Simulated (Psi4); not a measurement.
# CH3Cl (SMILES CCl) at SVWN5/def2-TZVPP

Aim: the energy change on altering one bond length of CH3Cl at SVWN5/def2-TZVPP, from 2 runs. 

The results are computed with Psi4 1.11.

1 further run of the same task is left out (it didn't finish).

**What was measured.**

From NIST CCCBDB, for the gas: dipole moment 1.87 D.

The results are compared with them further down.

## (1) The system as given

CH3Cl: 5 atoms, total charge 0, spin state singlet. SMILES: `CCl`. The shape is that of a PBE0-D4/def2-TZVP optimisation.

Bond lengths: C1–Cl2 1.773 Å, C1–H3 1.087 Å, C1–H4 1.088 Å, C1–H5 1.088 Å. Angles: Cl2–C1–H3 108.7°, Cl2–C1–H4 108.7°, Cl2–C1–H5 108.6°, H3–C1–H4 110.3°, H3–C1–H5 110.3°, H4–C1–H5 110.3°.

## (2) The energy at SVWN5/def2-TZVPP

Contents of job.dat:

```
memory 1600 mb

molecule geom {
  C     -0.120900     0.010000     0.051300
  Cl     1.469400    -0.290800    -0.672500
  H     -0.284800    -0.715400     0.844700
  H     -0.880000    -0.097100    -0.720100
  H     -0.133800     1.019700     0.455100
  units angstrom
  symmetry c1
  no_reorient
  no_com
}

set {
  basis                def2-TZVPP
  puream               true
  e_convergence        1e-09
  d_convergence        1e-08
  scf_type             pk
  dft_radial_points    99
  dft_spherical_points 590
}

energy("scf", dft_functional={"name": "SVWN5", "x_functionals": {"LDA_X": {}}, "c_functionals": {"LDA_C_VWN": {}}})
```

On the command line:

```bash
psi4 job.dat job.out -n 1
```

job.out (excerpt; [...] marks lines left out):

```text
[...]
  Running in c1 symmetry.
[...]
  Nuclear repulsion =   51.538287153676670
[...]
  Multiplicity = 1
[...]
  Nalpha       = 13
  Nbeta        = 13
[...]
    Number of basis functions: 115
[...]
   @RKS iter   1:  -497.96457861507440    1.19754e-02   7.03073e-03 DIIS/ADIIS
[...]
   @RKS iter  10:  -498.26493981011822   -5.00791e-11   6.16706e-09 DIIS
[...]
    Orbital Energies [Eh]
    ---------------------
    Doubly Occupied:
       1A   -100.288511     2A     -9.832917     3A     -9.125350
       4A     -6.985116     5A     -6.973692     6A     -6.973692
       7A     -0.780427     8A     -0.610371     9A     -0.405800
      10A     -0.405780    11A     -0.382559    12A     -0.260391
      13A     -0.260386
[...]
  @RKS Final Energy:  -498.26493981011822
   => Energetics <=
    Nuclear Repulsion Energy =             51.5382871536766700
    One-Electron Energy =                -790.7113253187009150
    Two-Electron Energy =                 273.7709954153255012
    DFT Exchange-Correlation Energy =     -32.8628970604194990
    Empirical Dispersion Energy =           0.0000000000000000
    VV10 Nonlocal Energy =                  0.0000000000000000
    Total Energy =                       -498.2649398101182214
[...]
 Multipole Moments:
 ------------------------------------------------------------------------------------
     Multipole            Electronic (a.u.)      Nuclear  (a.u.)        Total (a.u.)
 ------------------------------------------------------------------------------------
 L = 1.  Multiply by 2.5417464519 to convert [e a0] to [Debye]
 Dipole X            :        -44.0380097           43.3801750           -0.6578347
 Dipole Y            :          8.9615644           -8.8371153            0.1244492
 Dipole Z            :         20.2265515          -19.9271620            0.2993895
 Magnitude           :                                                    0.7333949
[...]
```

It took 20 s on 1 thread of Intel Xeon Platinum 8259CL at 2.50GHz (Skylake/Cascade Lake), shared host; peak memory 0.67 GiB.

## (3) The distorted shape: energy and gradient at SVWN5/def2-TZVPP

Contents of ch3cl.inp:

```
memory 1600 mb

molecule system {
  0 1
  C     -0.07359916     0.70432927    -0.65274164
  Cl     2.93163229     0.13589965    -2.02052541
  H     -0.53819400    -1.35191007     1.59625166
  H     -1.50809026     0.50193960    -2.11047637
  H     -0.09797663     2.61238574     0.11032977
  units au
  symmetry c1
}

set basis def2-TZVPP
set puream true
set e_convergence 1e-09
set d_convergence 1e-08
set scf_type pk
set dft_radial_points 99
set dft_spherical_points 590

e_tot, wfn = gradient("scf", dft_functional={"name": "SVWN5", "x_functionals": {"LDA_X": {}}, "c_functionals": {"LDA_C_VWN": {}}}, return_wfn=True)
print_variables()
```

On the command line:

```bash
psi4 -i ch3cl.inp -o ch3cl.out -n 1
```

ch3cl.out (excerpt; [...] marks lines left out):

```text
[...]
  Running in c1 symmetry.
[...]
  Nuclear repulsion =   49.878094376736271
[...]
  Multiplicity = 1
[...]
  Nalpha       = 13
  Nbeta        = 13
[...]
    Number of basis functions: 115
[...]
   @RKS iter   1:  -497.87257140587940   -1.04238e-02   6.97734e-03 DIIS/ADIIS
[...]
   @RKS iter  12:  -498.19509707796669   -8.52651e-13   1.46436e-09 DIIS
[...]
    Orbital Energies [Eh]
    ---------------------
    Doubly Occupied:
       1A   -100.297692     2A     -9.869328     3A     -9.134082
       4A     -6.993780     5A     -6.982832     6A     -6.982249
       7A     -0.782965     8A     -0.595862     9A     -0.409386
      10A     -0.390413    11A     -0.349320    12A     -0.266073
      13A     -0.255026
[...]
  @RKS Final Energy:  -498.19509707796669
   => Energetics <=
    Nuclear Repulsion Energy =             49.8780943767362714
    One-Electron Energy =                -787.2950014970141410
    Two-Electron Energy =                 271.9504787777611909
    DFT Exchange-Correlation Energy =     -32.7286687354499861
    Empirical Dispersion Energy =           0.0000000000000000
    VV10 Nonlocal Energy =                  0.0000000000000000
    Total Energy =                       -498.1950970779666932
[...]
 Multipole Moments:
 ------------------------------------------------------------------------------------
     Multipole            Electronic (a.u.)      Nuclear  (a.u.)        Total (a.u.)
 ------------------------------------------------------------------------------------
 L = 1.  Multiply by 2.5417464519 to convert [e a0] to [Debye]
 Dipole X            :          3.9432142           -4.4812708           -0.5380566
 Dipole Y            :         -0.3167143            0.5076751            0.1909608
 Dipole Z            :         -2.2024976            2.3626328            0.1601352
 Magnitude           :                                                    0.5929707
[...]
  -Total Gradient:
     Atom            X                  Y                   Z
    ------   -----------------  -----------------  -----------------
       1       -0.007524304326     0.053237716900    -0.045801189190
       2        0.011740683857    -0.001372443111    -0.006145614053
       3       -0.009779232105    -0.058580845183     0.061876701394
       4        0.005716564213     0.007760669433    -0.000334448935
       5       -0.000153698242    -0.001045062073    -0.009595492005
[...]
```

Run time: 38 s. Hardware: 1 thread of Intel Xeon Platinum 8259CL at 2.50GHz (Skylake/Cascade Lake), shared host; peak memory 0.67 GiB.

## (4) Summary of results

At SVWN5/def2-TZVPP:

| quantity | value |
| --- | --- |
| first shape: total energy | -498.26494 Eh |
| first shape: dipole moment | 1.86 D |
| first shape: HOMO energy | -7.09 eV |
| first shape: LUMO energy | -0.41 eV |
| first shape: HOMO–LUMO gap | 6.67 eV |
| distorted shape: total energy | -498.19510 Eh |
| distorted shape: dipole moment | 1.51 D |
| distorted shape: HOMO energy | -6.94 eV |
| distorted shape: LUMO energy | -1.86 eV |
| distorted shape: HOMO–LUMO gap | 5.08 eV |
| distorted shape: largest force on an atom | 4.410 eV/Å |
| energy change with the C1–H3 bond stretched from 1.087 to 1.631 Å | 1.901 eV |

**Reading.** With the C1–H3 bond stretched from 1.087 to 1.631 Å the energy rises by 1.90 eV (183 kJ/mol). The first shape isn't relaxed at this level, so the change isn't measured from a minimum. The measured dipole moment is 1.87 D (NIST CCCBDB); the computed value is within 0.01 D.
